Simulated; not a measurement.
# AlClO: a spread of methods and bases

How do the results and run time of AlClO respond when the settings are drawn wide?

Method: the settings change from run to run; program: unnamed code, Gaussian basis.

## (1) The relaxed structure

The geometry comes from an earlier relaxation with PBE0-D4 in a triple-zeta def2 set; it is a stationary point.

SMILES `[O]=[Al][Cl]`, 3 atoms, charge 0, spin multiplicity 1.

Atoms are counted from 1 here; the program's logs count them from 0.

Bond lengths: O1–Al2 1.592 Å, Al2–Cl3 2.059 Å. Angles: O1–Al2–Cl3 180.0°.

## (2) r2SCAN/def2-TZVPP

Set apart from the defaults: rVV10 dispersion, the search for lower states set to off.

in.yaml reads:

```yaml
crystal:
  periodic: [false, false, false]
  atoms:
    - {symbol: O, position_ang: [0.109491, 1.726089, 0.250583]}
    - {symbol: Al, position_ang: [0.009737, 0.153532, 0.022293]}
    - {symbol: Cl, position_ang: [-0.119238, -1.879631, -0.272866]}
basis:
  gaussian: {orbitals: def2-TZVPP}
hamiltonian: {xc: {name: r2SCAN}, dispersion: rvv10}
scf: {lower_state_search: off}
output: {forces: true}
```

Started as:

```console
> dft run in.yaml --threads 4 --pin off --events-out ev --progress --plain --max-ram 10444MiB
```

The program printed, shortened:

```text
Functional definition: r2SCAN+rVV10
  name "r2SCAN+rVV10"
  cite "Furness, Kaplan, Ning, Perdew & Sun, J. Phys. Chem. Lett. 11, 8208 (2020) doi:10.1021/acs.jpclett.0c02405"
  cite "Furness, Kaplan, Ning, Perdew & Sun, J. Phys. Chem. Lett. 11, 9248 (2020) doi:10.1021/acs.jpclett.0c03077"
  cite "Vydrov & Van Voorhis, J. Chem. Phys. 133, 244103 (2010) doi:10.1063/1.3521275"
  cite "Sabatini, Gorni & de Gironcoli, Phys. Rev. B 87, 041108(R) (2013) doi:10.1103/PhysRevB.87.041108"
  cite "Ning et al., Phys. Rev. B 106, 075422 (2022) doi:10.1103/PhysRevB.106.075422"
  parent "r2scan"
[...]
714 factors; their error is unknown
[...]
mean field -21165.26922332 eV, -777.8092976224 hartree, gradient 4.6e-6 eV, S^2 0.000000; 0 other end points of the search recorded, 0 dependent functions left out
[...]
reference -21165.26923317 eV, -777.8092979842 hartree; 19, 19 occupied and 96, 96 virtual orbitals, 714 factors
Total energy: -21165.26923317 eV, -777.8092979842 hartree
Atom 0 at     0.109491     1.726089     0.250583 Å, force     0.015001     0.236477     0.034330 eV/Å
Atom 1 at     0.009737     0.153532     0.022293 Å, force    -0.010803    -0.170302    -0.024723 eV/Å
Atom 2 at    -0.119238    -1.879631    -0.272866 Å, force    -0.004198    -0.066175    -0.009607 eV/Å
Dipole moment:    -0.049780    -0.784741    -0.113922 e Å
Checks for a lower state left out: stability, starts, cluster_reference, orbital_swaps, neighbouring_geometries, increment
```

Wall time 0.9 s (4 threads of Arm Neoverse V2, shared host).

Largest force 0.239 eV/Å, dipole 3.82 D.

## (3) PBE0/def2-TZVPD

Set apart from the defaults: the search for lower states set to full.

Edit in.yaml of step 2 so:

```diff
@@ -7,5 +7,4 @@
 basis:
-  gaussian: {orbitals: def2-TZVPP}
-hamiltonian: {xc: {name: r2SCAN}, dispersion: rvv10}
-scf: {lower_state_search: off}
-output: {forces: true}
+  gaussian: {orbitals: def2-TZVPD}
+hamiltonian: {xc: {name: PBE0}}
+scf: {lower_state_search: full}
```

Same command.

The program printed:

```text
Functional definition: PBE0
  name "PBE0"
  cite "Adamo & Barone, J. Chem. Phys. 110, 6158 (1999) doi:10.1063/1.478522"
  cite "Perdew, Burke & Ernzerhof, Phys. Rev. Lett. 77, 3865 (1996) doi:10.1103/PhysRevLett.77.3865"
  parent pbe
  parameter a = 0.25
  parameter kappa = 0.804
  parameter beta = 0.06672455060314922
  exchange = (1 - a)*pbe_x(kappa = kappa, mu = beta*pi^2/3) + a*exact_x
  correlation = pbe_c(beta = beta)
786 factors; their error is unknown
mean field evaluation 1: about -21149.2208 eV, gradient 7.4e1 eV
mean field evaluation 2: about -20990.5370 eV, gradient 1.9e2 eV
mean field evaluation 4: about -21159.1500 eV, gradient 1.9e1 eV
mean field evaluation 8: about -21159.8509 eV, gradient 2.9e-2 eV
mean field evaluation 16: about -21159.8980 eV, gradient 7.0e-5 eV
mean field evaluation 32: about -21097.2851 eV, gradient 8.0e1 eV
mean field -21159.89796301 eV, -777.6119074465 hartree, gradient 7.0e-5 eV, S^2 0.000000; 0 other end points of the search recorded, 0 dependent functions left out
reference -21159.89800222 eV, -777.6119088875 hartree; 19, 19 occupied and 110, 110 virtual orbitals, 786 factors
Total energy: -21159.89800222 eV, -777.6119088875 hartree
```

Run time: 0.9 s. Hardware: 4 threads of Arm Neoverse V2, shared host.

## (4) revPBE0/def2-TZVP

Set apart from the defaults: density fitting with def2-universal-jkfit, D3(BJ) with three-body dispersion.

Edit in.yaml of step 3 so:

```diff
@@ -7,4 +7,4 @@
 basis:
-  gaussian: {orbitals: def2-TZVPD}
-hamiltonian: {xc: {name: PBE0}}
-scf: {lower_state_search: full}
+  gaussian: {orbitals: def2-TZVP, fitting: {mean_field: def2-universal-jkfit}}
+hamiltonian: {xc: {name: revPBE0}, dispersion: d3bjatm}
+output: {forces: true}
```

Launched as before.

The program printed, shortened:

```text
Functional definition: revPBE0
  name "revPBE0"
  cite "Zhang & Yang, Phys. Rev. Lett. 80, 890 (1998) doi:10.1103/PhysRevLett.80.890"
  cite "Adamo & Barone, J. Chem. Phys. 110, 6158 (1999) doi:10.1063/1.478522"
  cite "Perdew, Burke & Ernzerhof, Phys. Rev. Lett. 77, 3865 (1996) doi:10.1103/PhysRevLett.77.3865"
[...]
333 factors; integrals over basis functions are off by at most 8.8e-1 eV
[...]
mean field -21164.74690071 eV, -777.7901026204 hartree, gradient 3.6e-5 eV, S^2 0.000000; 0 other end points of the search recorded, 0 dependent functions left out
[...]
reference -21164.74693193 eV, -777.7901037678 hartree; 19, 19 occupied and 86, 86 virtual orbitals, 333 factors
Total energy: -21164.85737073 eV, -777.7941623186 hartree
Atom 0 at     0.109491     1.726089     0.250583 Å, force     0.009339     0.147229     0.021374 eV/Å
Atom 1 at     0.009737     0.153532     0.022293 Å, force    -0.003130    -0.049344    -0.007163 eV/Å
Atom 2 at    -0.119238    -1.879631    -0.272866 Å, force    -0.006209    -0.097885    -0.014210 eV/Å
Dipole moment:    -0.052025    -0.820126    -0.119059 e Å
```

Run time: 0.4 s. Hardware: 4 threads of Arm Neoverse V2, shared host.

Largest force 0.149 eV/Å, dipole 3.99 D.

## (5) B2GP-PLYP/x2c-TZVPPall

Options: unrestricted orbitals.

Edit in.yaml of step 4 so:

```diff
@@ -7,4 +7,5 @@
 basis:
-  gaussian: {orbitals: def2-TZVP, fitting: {mean_field: def2-universal-jkfit}}
-hamiltonian: {xc: {name: revPBE0}, dispersion: d3bjatm}
+  gaussian: {orbitals: x2c-TZVPPall}
+magnetization: {spin_polarized: true, initial_magnetization: 0}
+hamiltonian: {xc: {name: B2GP-PLYP}}
 output: {forces: true}
```

Same command.

The program printed, shortened:

```text
Functional definition: B2GP-PLYP
  name "B2GP-PLYP"
  cite "Karton, Tarnopolsky, Lamère, Schatz & Martin, J. Phys. Chem. A 112, 12868 (2008) doi:10.1021/jp801805p"
  cite "Becke, Phys. Rev. A 38, 3098 (1988) doi:10.1103/PhysRevA.38.3098"
  cite "Lee, Yang & Parr, Phys. Rev. B 37, 785 (1988) doi:10.1103/PhysRevB.37.785"
[...]
704 factors; integrals over basis functions are off by at most 1.6e-3 eV
[...]
mean field -21204.96073272 eV, -779.2679336888 hartree, gradient 7.0e-7 eV, S^2 0.000000; 2 other end points of the search recorded, 0 dependent functions left out
11 core orbitals not correlated: weight in the atoms' cores, before any rotation towards them, 1.000 or more for the frozen orbitals, at most 0.000 for the correlated occupied ones
reference -21204.96082921 eV, -779.2679372348 hartree; 8, 8 occupied and 96, 96 virtual orbitals, 704 factors
second order -16.17676243 eV of doubles, -0.00000000 eV of singles
[...]
Total energy: -21210.78446369 eV, -779.4819518544 hartree
Relativity: scalar
Atom 0 at     0.109491     1.726089     0.250583 Å, force     0.024955     0.393394     0.057110 eV/Å
Atom 1 at     0.009737     0.153532     0.022293 Å, force    -0.020774    -0.327480    -0.047541 eV/Å
Atom 2 at    -0.119238    -1.879631    -0.272866 Å, force    -0.004181    -0.065914    -0.009569 eV/Å
Dipole moment:    -0.049517    -0.780589    -0.113320 e Å
```

Wall time 3.9 s (4 threads of Arm Neoverse V2, shared host); peak memory 0.32 GiB.

Largest force 0.398 eV/Å, dipole 3.80 D, ⟨S²⟩ 0.000.

## (6) wB97/6-31++G**

Set apart from the defaults: atoms shaken by 0.03 Å, the search for lower states set to light.

in.yaml reads:

```yaml
crystal:
  periodic: [false, false, false]
  atoms:
    - {symbol: O, position_ang: [0.083037, 1.721792, 0.217469]}
    - {symbol: Al, position_ang: [-0.006502, 0.103532, 0.023941]}
    - {symbol: Cl, position_ang: [-0.210865, -1.907625, -0.282719]}
basis:
  gaussian: {orbitals: "6-31++G**"}
hamiltonian: {xc: {name: wB97}}
scf: {lower_state_search: light}
output: {forces: true}
```

Launched as before.

The program printed, shortened:

```text
Functional definition: wB97
  name "wB97"
  cite "Chai & Head-Gordon, J. Chem. Phys. 128, 084106 (2008) doi:10.1063/1.2834918"
  cite "Becke, J. Chem. Phys. 107, 8554 (1997) doi:10.1063/1.475007"
[...]
  # The coefficients of nought are those of the uniform gas.
[...]
      + integral(e_c_pw_opposite_spin*poly(b97_u_opposite, 1, cos1, cos2, cos3, cos4))
617 factors; their error is unknown
215 factors; integrals over basis functions are off by at most 2.2e-5 eV
[...]
mean field -21166.18327778 eV, -777.8428885040 hartree, gradient 3.9e-5 eV, S^2 0.000000; 0 other end points of the search recorded, 0 dependent functions left out
[...]
reference -21166.18326297 eV, -777.8428879600 hartree; 19, 19 occupied and 46, 46 virtual orbitals, 617 factors
Total energy: -21166.18326297 eV, -777.8428879600 hartree
Atom 0 at     0.083037     1.721792     0.217469 Å, force    -0.025330    -1.265383    -0.119575 eV/Å
Atom 1 at    -0.006502     0.103532     0.023941 Å, force     0.009068     1.459171     0.123576 eV/Å
Atom 2 at    -0.210865    -1.907625    -0.282719 Å, force     0.016261    -0.193788    -0.004001 eV/Å
Dipole moment:    -0.024740    -0.886331    -0.088729 e Å
```

Run time: 0.95 s. Hardware: 4 threads of Arm Neoverse V2, shared host.

Largest force 1.464 eV/Å, dipole 4.28 D.

## (7) wPBEh/6-31G*

Options: charge +1, multiplicity 2, density fitting with def2-universal-jkfit.

in.yaml reads:

```yaml
crystal:
  periodic: [false, false, false]
  atoms:
    - {symbol: O, position_ang: [0.109491, 1.726089, 0.250583]}
    - {symbol: Al, position_ang: [0.009737, 0.153532, 0.022293]}
    - {symbol: Cl, position_ang: [-0.119238, -1.879631, -0.272866]}
basis:
  gaussian: {orbitals: "6-31G*", fitting: {mean_field: def2-universal-jkfit}}
total_charge: 1
magnetization: {spin_polarized: true, initial_magnetization: 1}
hamiltonian: {xc: {name: wPBEh}}
output: {forces: true}
```

Launched as before.

The program printed, shortened:

```text
Functional definition: wPBEh
  name "wPBEh"
  cite "Heyd, Scuseria & Ernzerhof, J. Chem. Phys. 118, 8207 (2003) doi:10.1063/1.1564060"
  cite "Krukau, Vydrov, Izmaylov & Scuseria, J. Chem. Phys. 125, 224106 (2006) doi:10.1063/1.2404663"
  cite "Heyd & Scuseria, J. Chem. Phys. 120, 7274 (2004) doi:10.1063/1.1668634"
  cite "Ernzerhof & Perdew, J. Chem. Phys. 109, 3313 (1998) doi:10.1063/1.476928"
  cite "Perdew, Burke & Ernzerhof, Phys. Rev. Lett. 77, 3865 (1996) doi:10.1103/PhysRevLett.77.3865"
  parent pbe
[...]
333 factors; integrals over basis functions are off by at most 8.2e-2 eV
333 factors; integrals over basis functions are off by at most 1.8e-7 eV
[...]
mean field -21148.25861200 eV, -777.1841691864 hartree, gradient 4.6e-5 eV, S^2 0.752865; 1 other end points of the search recorded, 0 dependent functions left out
[...]
reference -21148.25865142 eV, -777.1841706350 hartree; 19, 18 occupied and 34, 35 virtual orbitals, 333 factors
Total energy: -21148.25865142 eV, -777.1841706350 hartree
Atom 0 at     0.109491     1.726089     0.250583 Å, force     0.310679     4.897592     0.710993 eV/Å
Atom 1 at     0.009737     0.153532     0.022293 Å, force    -0.383728    -6.049146    -0.878166 eV/Å
Atom 2 at    -0.119238    -1.879631    -0.272866 Å, force     0.073049     1.151554     0.167173 eV/Å
Dipole moment:     0.020670     0.325840     0.047303 e Å
```

Run time: 0.65 s. Hardware: 4 threads of Arm Neoverse V2, shared host.

Largest force 6.125 eV/Å, ⟨S²⟩ 0.753.

## (8) r2SCAN50/aug-cc-pVDZ

This run has charge -1, multiplicity 2, D4 dispersion, relativity set to none, the search for lower states set to off.

in.yaml reads:

```yaml
crystal:
  periodic: [false, false, false]
  atoms:
    - {symbol: O, position_ang: [0.109491, 1.726089, 0.250583]}
    - {symbol: Al, position_ang: [0.009737, 0.153532, 0.022293]}
    - {symbol: Cl, position_ang: [-0.119238, -1.879631, -0.272866]}
basis:
  gaussian: {orbitals: aug-cc-pVDZ}
total_charge: -1
magnetization: {spin_polarized: true, initial_magnetization: 1}
hamiltonian: {xc: {name: r2SCAN50}, dispersion: d4, pseudopotentials: {relativity: none}}
scf: {lower_state_search: off}
output: {forces: true}
```

Launched as before.

The program printed, shortened:

```text
Functional definition: r2SCAN50
  name "r2SCAN50"
  cite "Bursch, Neugebauer, Ehlert & Grimme, J. Chem. Phys. 156, 134105 (2022) doi:10.1063/5.0086040"
  cite "Furness, Kaplan, Ning, Perdew & Sun, J. Phys. Chem. Lett. 11, 8208 (2020) doi:10.1021/acs.jpclett.0c02405"
  cite "Furness, Kaplan, Ning, Perdew & Sun, J. Phys. Chem. Lett. 11, 9248 (2020) doi:10.1021/acs.jpclett.0c03077"
  parent r2scan
[...]
758 factors; integrals over basis functions are off by at most 7.6e-4 eV
[...]
mean field -21165.29498811 eV, -777.8102444610 hartree, gradient 3.0e-6 eV, S^2 0.766107; 0 other end points of the search recorded, 0 dependent functions left out
[...]
reference -21165.29500522 eV, -777.8102450897 hartree; 20, 19 occupied and 57, 58 virtual orbitals, 758 factors
Total energy: -21165.31660977 eV, -777.8110390423 hartree
Atom 0 at     0.109491     1.726089     0.250583 Å, force     0.112538     1.774065     0.257544 eV/Å
Atom 1 at     0.009737     0.153532     0.022293 Å, force     0.059657     0.940449     0.136527 eV/Å
Atom 2 at    -0.119238    -1.879631    -0.272866 Å, force    -0.172195    -2.714514    -0.394071 eV/Å
Dipole moment:    -0.070522    -1.111724    -0.161391 e Å
Checks for a lower state left out: stability, starts, cluster_reference, orbital_swaps, neighbouring_geometries, increment
```

It took 1.6 s on 4 threads of Arm Neoverse V2, shared host.

Largest force 2.748 eV/Å, ⟨S²⟩ 0.766.

## (9) SVWN5/aug-pcseg-2

Options: multiplicity 3, atoms shaken by 0.08 Å, a point charge of 0.50 e beside it, high accuracy.

in.yaml reads:

```yaml
crystal:
  periodic: [false, false, false]
  atoms:
    - {symbol: O, position_ang: [-0.012444, 1.769209, 0.135657]}
    - {symbol: Al, position_ang: [0.021282, 0.323549, 0.057649]}
    - {symbol: Cl, position_ang: [-0.049684, -1.874614, -0.335938]}
basis:
  gaussian: {orbitals: aug-pcseg-2, point_charges: [{charge: 0.50, position_ang: [3.469, 0.260, 0.429]}]}
magnetization: {spin_polarized: true, initial_magnetization: 2}
hamiltonian: {xc: {name: SVWN5}}
accuracy: high
```

The command is unchanged.

The program printed, shortened:

```text
Functional definition: SVWN5
  name "SVWN5"
  cite "Dirac, Proc. Camb. Phil. Soc. 26, 376 (1930) doi:10.1017/S0305004100016108"
  cite "Slater, Phys. Rev. 81, 385 (1951) doi:10.1103/PhysRev.81.385"
  cite "Vosko, Wilk & Nusair, Can. J. Phys. 58, 1200 (1980) doi:10.1139/p80-159"
[...]
2132 factors; integrals over basis functions are off by at most 3.0e-9 eV
[...]
mean field -21082.40965855 eV, -774.7642647811 hartree, gradient 8.0e-8 eV, S^2 2.001853; 10 other end points of the search recorded, 0 dependent functions left out
reference -21082.40966353 eV, -774.7642649644 hartree; 20, 18 occupied and 126, 128 virtual orbitals, 2132 factors
Total energy: -21082.40966353 eV, -774.7642649644 hartree
```

Wall time 6.5 s (4 threads of Arm Neoverse V2, shared host); peak memory 0.5 GiB.

⟨S²⟩ 2.002.

## (10) B2GP-PLYP/cc-pVTZ-DK

Options: the search for lower states set to full.

in.yaml reads:

```yaml
crystal:
  periodic: [false, false, false]
  atoms:
    - {symbol: O, position_ang: [0.109491, 1.726089, 0.250583]}
    - {symbol: Al, position_ang: [0.009737, 0.153532, 0.022293]}
    - {symbol: Cl, position_ang: [-0.119238, -1.879631, -0.272866]}
basis:
  gaussian: {orbitals: cc-pVTZ-DK}
hamiltonian: {xc: {name: B2GP-PLYP}}
scf: {lower_state_search: full}
```

Same command.

The program printed, shortened:

```text
Functional definition: B2GP-PLYP
  name "B2GP-PLYP"
  cite "Karton, Tarnopolsky, Lamère, Schatz & Martin, J. Phys. Chem. A 112, 12868 (2008) doi:10.1021/jp801805p"
  cite "Becke, Phys. Rev. A 38, 3098 (1988) doi:10.1103/PhysRevA.38.3098"
  cite "Lee, Yang & Parr, Phys. Rev. B 37, 785 (1988) doi:10.1103/PhysRevB.37.785"
[...]
602 factors; integrals over basis functions are off by at most 1.5e-3 eV
[...]
mean field -21204.99381212 eV, -779.2691493344 hartree, gradient 8.6e-6 eV, S^2 0.000000; 0 other end points of the search recorded, 0 dependent functions left out
11 core orbitals not correlated: weight in the atoms' cores, before any rotation towards them, 1.000 or more for the frozen orbitals, at most 0.000 for the correlated occupied ones
reference -21204.99391104 eV, -779.2691529696 hartree; 8, 8 occupied and 79, 79 virtual orbitals, 602 factors
second order -16.21358971 eV of doubles, -0.00000000 eV of singles
Total energy: -21210.83080334 eV, -779.4836548051 hartree
Relativity: scalar
```

It took 0.8 s on 4 threads of Arm Neoverse V2, shared host.

## (11) All runs side by side

| level | charge | multiplicity | geometry | functions | energy (eV) | time |
| --- | --- | --- | --- | --- | --- | --- |
| r2SCAN/def2-TZVPP | 0 | 1 | relaxed | 115 | -21165.269 | 0.9 s |
| PBE0/def2-TZVPD | 0 | 1 | relaxed | 129 | -21159.898 | 0.9 s |
| revPBE0/def2-TZVP | 0 | 1 | relaxed | 105 | -21164.857 | 0.4 s |
| B2GP-PLYP/x2c-TZVPPall | 0 | 1 | relaxed | 115 | -21210.784 | 3.9 s |
| wB97/6-31++G** | 0 | 1 | shaken | 65 | -21166.183 | 0.95 s |
| wPBEh/6-31G* | 1 | 2 | relaxed | 53 | -21148.259 | 0.65 s |
| r2SCAN50/aug-cc-pVDZ | -1 | 2 | relaxed | 77 | -21165.317 | 1.6 s |
| SVWN5/aug-pcseg-2 | 0 | 3 | shaken, point charge | 146 | -21082.410 | 6.5 s |
| B2GP-PLYP/cc-pVTZ-DK | 0 | 1 | relaxed | 98 | -21210.831 | 0.8 s |

## (12) Outcome

```
                                         quantity                     value
                                             runs                         9
                                         quickest  revPBE0/def2-TZVP, 0.4 s
                                          slowest  SVWN5/aug-pcseg-2, 6.5 s
spread of total energies, same state and geometry                   50.9 eV
                  dipole, same state and geometry            3.80 to 3.99 D
```

In words: SVWN5/aug-pcseg-2 took 16 times as long as revPBE0/def2-TZVP. The jobs differ in tasks and options as well as level. The totals spread over 51 eV; they can't be compared across methods or bases. Some of these runs are scalar-relativistic and others not, which shifts the totals of all-electron atoms past neon by eV; core potentials, where a basis has them, take the core out of the total altogether. At the PBE0-D4/def2-TZVP geometry and in the same state, runs without warnings or point charges leave forces up to 0.40 eV/Å (B2GP-PLYP/x2c-TZVPPall), against 1.5 eV/Å where the atoms were moved. At that geometry and state the dipole changes by 5 % between the lowest and highest value.
